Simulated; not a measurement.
# CH₄NNa: one structure at several levels

How do the functionals fare away from a minimum? The structure is a structure displaced at random from a GFN2-xTB minimum.

The runs use an electronic-structure code, Gaussian basis; single points in def2-TZVPP.

Correlated methods freeze the cores. The outer core shell of Li, Na, Mg and K is correlated.

## Step 1: Starting geometry

SMILES `C[NH][Na]`, 7 atoms, charge 0, spin multiplicity 1.

Atoms are counted from 1 here; the program's logs count them from 0.

Bond lengths: C1–N2 1.543 Å, C1–H4 1.051 Å, C1–H5 1.159 Å, C1–H6 1.058 Å, N2–Na3 2.036 Å, N2–H7 0.927 Å. Angles: N2–C1–H4 110.8°, N2–C1–H5 101.1°, N2–C1–H6 106.7°, H4–C1–H5 108.0°, H4–C1–H6 118.3°, H5–C1–H6 110.7°, C1–N2–Na3 122.5°, C1–N2–H7 108.6°, Na3–N2–H7 116.1°.

Coordinates:

```xyz
7
charge 0, multiplicity 1
C    -0.4678    0.3684   -0.4480
N     0.6147   -0.1081    0.5427
Na    0.4904   -1.8867    1.5267
H    -0.3983   -0.1560   -1.3564
H    -1.4328    0.0227    0.0927
H    -0.4119    1.4245   -0.4738
H     1.4476    0.1115    0.1991
```

## Step 2: CCSD(T)/def2-TZVPP

run/in.yaml reads:

```yaml
crystal:
  periodic: [false, false, false]
  atoms:
    - {symbol: C, position_ang: [-0.467800, 0.368400, -0.448000]}
    - {symbol: N, position_ang: [0.614700, -0.108100, 0.542700]}
    - {symbol: Na, position_ang: [0.490400, -1.886700, 1.526700]}
    - {symbol: H, position_ang: [-0.398300, -0.156000, -1.356400]}
    - {symbol: H, position_ang: [-1.432800, 0.022700, 0.092700]}
    - {symbol: H, position_ang: [-0.411900, 1.424500, -0.473800]}
    - {symbol: H, position_ang: [1.447600, 0.111500, 0.199100]}
basis:
  gaussian: {orbitals: def2-TZVPP}
correlation: {method: ccsd_t}
output: {forces: true}
```

No record of the launch command was kept for these runs.

Log (excerpt; [...] marks lines left out):

```text
Functional definition: HF
  name "HF"
  cite "Fock, Z. Phys. 61, 126 (1930) doi:10.1007/BF01340294"
  parent pbe
[...]
969 factors; integrals over basis functions are off by at most 1.5e-3 eV
[...]
mean field -6978.94425609 eV, -256.4714709129 hartree, gradient 3.8e-6 eV, S^2 0.000000; 0 other end points of the search recorded, 0 dependent functions left out
3 core orbitals not correlated: weight in the atoms' cores, before any rotation towards them, 1.000 or more for the frozen orbitals, at most 0.000 for the correlated occupied ones
reference -6978.94425609 eV, -256.4714709129 hartree; 11, 11 occupied and 136, 136 virtual orbitals, 969 factors
second order -15.78840537 eV of doubles, -0.00000000 eV of singles
cycle   1  -16.02536943 eV  change   -2.4e-1 eV  update   8.5e-2
[...]
cycle  15  -16.41326078 eV  change   -5.7e-6 eV  update   2.9e-6
perturbative correction -0.53305287 eV, -0.0195893318 hartree
[...]
Total energy: -6995.89056974 eV, -257.0942364530 hartree
Atom 0 at    -0.467800     0.368400    -0.448000 Å, force     0.207811    -2.082019     4.343246 eV/Å
Atom 1 at     0.614700    -0.108100     0.542700 Å, force    -5.195670    -0.732073     0.767515 eV/Å
Atom 2 at     0.490400    -1.886700     1.526700 Å, force    -0.060936    -0.578336     0.439986 eV/Å
Atom 3 at    -0.398300    -0.156000    -1.356400 Å, force    -0.089059    -0.190692    -1.625763 eV/Å
Atom 4 at    -1.432800     0.022700     0.092700 Å, force     1.027877     0.880640    -1.186273 eV/Å
Atom 5 at    -0.411900     1.424500    -0.473800 Å, force    -0.391639     1.200422    -0.674175 eV/Å
Atom 6 at     1.447600     0.111500     0.199100 Å, force     4.501615     1.502057    -2.064535 eV/Å
Dipole moment:     0.034149    -1.167019     0.597100 e Å
```

Wall time 72 s (4 threads, shared host); peak memory 2 GiB.

## Step 3: PBE0-D4/def2-TZVPP

Edit run/in.yaml of step 2 so:

```diff
@@ -12,3 +12,3 @@
   gaussian: {orbitals: def2-TZVPP}
-correlation: {method: ccsd_t}
-output: {forces: true}
+hamiltonian: {xc: pbe0, dispersion: d4}
+output: {forces: true, orbitals: {seedname: orbitals}}
```

The log in run was not kept; the run's report gives a total energy of -7002.184229 eV.

Run time: 1.4 s. Hardware: 4 threads, shared host; peak memory 0.25 GiB.

## Step 4: wB97M-V/def2-TZVPP

Edit run/in.yaml of step 3 so:

```diff
@@ -12,3 +12,3 @@
   gaussian: {orbitals: def2-TZVPP}
-hamiltonian: {xc: pbe0, dispersion: d4}
-output: {forces: true, orbitals: {seedname: orbitals}}
+hamiltonian: {xc: {name: wB97M-V}}
+output: {forces: true}
```

The log in run was not kept; the run's report gives a total energy of -7006.310328 eV.

It took 4.5 s on 4 threads, shared host; peak memory 0.36 GiB.

## Step 5: r2SCAN-D4/def2-TZVPP

Edit run/in.yaml of step 4 so:

```diff
@@ -12,3 +12,3 @@
   gaussian: {orbitals: def2-TZVPP}
-hamiltonian: {xc: {name: wB97M-V}}
+hamiltonian: {xc: r2scan, dispersion: d4}
 output: {forces: true}
```

The log in run was not kept; the run's report gives a total energy of -7005.662416 eV.

It took 2.3 s on 4 threads, shared host; peak memory 0.18 GiB.

## Step 6: PBE-D4/def2-TZVPP

Edit run/in.yaml of step 5 so:

```diff
@@ -12,3 +12,3 @@
   gaussian: {orbitals: def2-TZVPP}
-hamiltonian: {xc: r2scan, dispersion: d4}
+hamiltonian: {xc: pbe, dispersion: d4}
 output: {forces: true}
```

Log (excerpt; [...] marks lines left out):

```text
Functional definition: PBE
  name "PBE"
  cite "Perdew, Burke & Ernzerhof, Phys. Rev. Lett. 77, 3865 (1996) doi:10.1103/PhysRevLett.77.3865"
[... 1 set-up line as earlier in the session ...]
[...]
848 factors; their error is unknown
[...]
mean field -7001.54618642 eV, -257.3020765326 hartree, gradient 2.1e-5 eV, S^2 0.000000; 1 other end points of the search recorded, 0 dependent functions left out
[...]
reference -7001.54624072 eV, -257.3020785279 hartree; 14, 14 occupied and 136, 136 virtual orbitals, 848 factors
Total energy: -7001.63390299 eV, -257.3053000569 hartree
Atom 0 at    -0.467800     0.368400    -0.448000 Å, force     0.188346    -2.212324     4.283742 eV/Å
Atom 1 at     0.614700    -0.108100     0.542700 Å, force    -5.429115    -0.432115     0.891385 eV/Å
Atom 2 at     0.490400    -1.886700     1.526700 Å, force    -0.057186    -0.747417     0.473075 eV/Å
Atom 3 at    -0.398300    -0.156000    -1.356400 Å, force    -0.071977    -0.335039    -1.812053 eV/Å
Atom 4 at    -1.432800     0.022700     0.092700 Å, force     0.860189     0.807845    -1.074379 eV/Å
Atom 5 at    -0.411900     1.424500    -0.473800 Å, force    -0.300777     1.452818    -0.602536 eV/Å
Atom 6 at     1.447600     0.111500     0.199100 Å, force     4.810521     1.466232    -2.159233 eV/Å
Dipole moment:     0.020484    -0.929479     0.522534 e Å
```

Run time: 1.2 s. Hardware: 4 threads, shared host; peak memory 0.15 GiB.

## Step 7: revPBE-D4/def2-TZVPP

Edit run/in.yaml of step 6 so:

```diff
@@ -12,3 +12,3 @@
   gaussian: {orbitals: def2-TZVPP}
-hamiltonian: {xc: pbe, dispersion: d4}
+hamiltonian: {xc: {name: revPBE}, dispersion: d4}
 output: {forces: true}
```

The log in run was not kept; the run's report gives a total energy of -7006.533140 eV.

Wall time 1.2 s (4 threads, shared host); peak memory 0.15 GiB.

## Step 8: HSE06-D4/def2-TZVPP

Edit run/in.yaml of step 7 so:

```diff
@@ -12,3 +12,3 @@
   gaussian: {orbitals: def2-TZVPP}
-hamiltonian: {xc: {name: revPBE}, dispersion: d4}
+hamiltonian: {xc: hse06, dispersion: d4}
 output: {forces: true}
```

The log in run was not kept; the run's report gives a total energy of -7001.891839 eV.

Run time: 1.4 s. Hardware: 4 threads, shared host; peak memory 0.26 GiB.

## Step 9: Comparison

```tsv
method	RMS force component (eV/Å)	RMS error against CCSD(T) (eV/Å)	angle to CCSD(T) forces (°)	dipole (D)
CCSD(T)	2.031	reference	reference	6.30
PBE0-D4	2.077	0.118	3.0	6.02
wB97M-V	2.023	0.077	2.2	6.23
r2SCAN-D4	2.035	0.048	1.3	5.91
PBE-D4	2.104	0.154	3.7	5.12
revPBE-D4	2.098	0.177	4.5	5.12
HSE06-D4	2.079	0.117	3.0	5.99
```

Energy less the free neutral atoms in their ground states at the same level (atoms from separate runs):

```tsv
method	rung	energy less atoms (kcal/mol)	from CCSD(T) (kcal/mol)
PBE-D4	GGA	-513.5	-27.1
revPBE-D4	GGA	-501.3	-14.9
r2SCAN-D4	meta-GGA	-499.1	-12.7
PBE0-D4	hybrid	-500.0	-13.6
HSE06-D4	screened hybrid	-500.4	-14.0
wB97M-V	range-separated hybrid	-504.9	-18.5
Hartree-Fock	wavefunction	-329.5	+156.9
MP2	wavefunction	-489.9	-3.5
CCSD	wavefunction	-478.1	+8.3
CCSD(T)	wavefunction	-486.4	0
```

Cost and force error (times from a shared host):

```tsv
method	time	RMS force error (eV/Å)
CCSD(T)	72 s	0
PBE0-D4	1.4 s	0.118
wB97M-V	4.5 s	0.077
r2SCAN-D4	2.3 s	0.048
PBE-D4	1.2 s	0.154
revPBE-D4	1.2 s	0.177
HSE06-D4	1.4 s	0.117
```

## Step 10: Summary of results

```
                                  quantity                                                                                              value
energy less free atoms, CCSD(T)/def2-TZVPP                                                                                    -486.4 kcal/mol
                       RMS force component                                                               2.023 to 2.104 eV/Å over the methods
                           RMS force error  PBE0-D4 0.118, wB97M-V 0.077, r2SCAN-D4 0.048, PBE-D4 0.154, revPBE-D4 0.177, HSE06-D4 0.117 eV/Å
                    HOMO and LUMO, PBE0-D4                                                                                 -3.82 and -1.30 eV
                             T1 diagnostic                                                                                              0.015
```

What this shows: Against CCSD(T) the functionals' energies less atoms differ by -27.1 to -12.7 kcal/mol, PBE-D4 by -27.1 kcal/mol. The reference is not at the basis limit: in triple zeta CCSD(T) underbinds, which counts against methods that bind more; the gaps are no ranking. The forces of r2SCAN-D4 come nearest to CCSD(T), those of revPBE-D4 are farthest. Frozen-core CCSD(T) forces in triple zeta carry basis errors of their own, and this is one geometry, so small gaps rank nothing.
